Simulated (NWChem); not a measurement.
# CS (carbon monosulfide) at wB97X/cc-pVTZ

Aim: energy and gradient of CS (carbon monosulfide). Input form: an ASE script.

The results are computed with NWChem 7.3.0.

**What was measured.**

From NIST CCCBDB, for the gas: dipole moment 1.98 D.

The results are compared with them further down.

**1. The system as given**

The species is CS (2 atoms), meant as a singlet with charge 0. SMILES: `[C-]#[S+]`. The bond length is the measured one.

Bond lengths: C1–S2 1.535 Å.

**2. Energy and gradient at wB97X/cc-pVTZ**

The input, run.py:

```python
from ase import Atoms
from ase.calculators.nwchem import NWChem

molecule = Atoms(['C', 'S'], positions=[
    [0.000000, 0.000000, 0.000000],
    [0.000000, 0.000000, 1.534941],
])

calc = NWChem(
    label='a',
    theory='dft',
    memory='2200 mb',
    basis='cc-pVTZ',
    basispar='spherical bse',
    dft={'xc': 'wb97x', 'mult': '1', 'grid': 'xfine', 'convergence': 'energy 1e-08', 'iterations': '100', 'mulliken': None},
)
molecule.calc = calc

forces = molecule.get_forces()
print("Total energy (eV):", round(molecule.get_potential_energy(), 6))
print("forces (eV/A):")
for s, f in zip(molecule.symbols, forces):
    print(f"{s:2s} {f[0]:10.5f} {f[1]:10.5f} {f[2]:10.5f}")
print("dipole (e A):", molecule.get_dipole_moment().round(4))
```

On the command line:

```sh
$ export ASE_NWCHEM_COMMAND="nwchem PREFIX.nwi > PREFIX.nwo"
$ python run.py
```

Standard output:

```text
Total energy (eV): -11870.167007
forces (eV/A):
C     0.00000   -0.00000    0.54003
S    -0.00000    0.00000   -0.54003
dipole (e A): [-0.      0.      0.3815]
```

The calculator wrote a.nwi:

```
title "a"

permanent_dir a

scratch_dir a

start a

geometry units angstrom nocenter noautosym noautoz
  C  0.0000000000000000e+00 0.0000000000000000e+00 0.0000000000000000e+00
  S  0.0000000000000000e+00 0.0000000000000000e+00 1.5349410000000001e+00
end

memory 2200 mb

basis spherical bse noprint
   * library cc-pVTZ
end

dft
  xc wb97x
  mult 1
  grid xfine
  convergence energy 1e-08
  iterations 100
  mulliken
end

task dft gradient
```

a.nwo (excerpt; [...] marks lines left out):

```text
[...]
          Wavefunction type:  closed shell.
          No. of atoms     :     2
          No. of electrons :    22
[...]
          Charge           :     0
          Spin multiplicity:     1
[...]
          AO basis - number of functions:    64
[...]
              XC Information
              --------------
                       wb97x  Method XC Functional
                     Hartree-Fock (Exact) Exchange  1.000
                         wb97x Exchange Functional  1.000
                      wb97x Correlation Functional  1.000
[...]
 d= 0,ls=0.0,diis     1   -436.1982070196 -4.69D+02  5.30D-03  2.67D-01     4.4
[...]
 d= 0,ls=0.0,diis     9   -436.2205951619 -4.15D-09  2.09D-06  1.11D-08    33.5
         Total DFT energy =     -436.220595161905
      One electron energy =     -665.943329782472
           Coulomb energy =      227.567539761770
    Exchange-Corr. energy =      -30.941201617661
 Nuclear repulsion energy =       33.096396476458
[...]
      Total Density - Mulliken Population Analysis
     ---------------------------------------------
    Atom       Charge   Shell Charges
 -----------   ------   -------------------------------------------------------
    1 C    6     6.14   1.95  0.23  0.97  0.67  0.63  1.11  0.48  0.01  0.07  0.00
    2 S   16    15.86   2.00  1.85  0.23  1.13  0.61  5.80  0.90  2.30  0.93  0.04  0.04  0.01
[...]
  wavefunction    = closed shell
[...]
                         DFT ENERGY GRADIENTS
    atom               coordinates                        gradient
                 x          y          z           x          y          z
   1 C       0.000000   0.000000   0.000000   -0.000000   0.000000  -0.010502
   2 S       0.000000   0.000000   2.900618    0.000000  -0.000000   0.010502
[...]
```

It took 54 s on 1 thread of Intel Xeon Platinum 8259CL at 2.50GHz (Skylake/Cascade Lake), shared host; peak memory 0.12 GiB.

**3. Results**

At wB97X/cc-pVTZ:

| quantity | value |
| --- | --- |
| total energy | -436.22060 Eh |
| dipole moment | 1.83 D |
| HOMO energy | -11.43 eV |
| LUMO energy | 0.04 eV |
| HOMO–LUMO gap | 11.47 eV |
| largest force on an atom | 0.540 eV/Å |

In words: The largest force is 0.54 eV/Å: the shape isn't a stationary point for this species at this level. Experiment gives 1.98 D for the dipole moment (NIST CCCBDB), so the computed value is 0.15 D (7 %) too low.
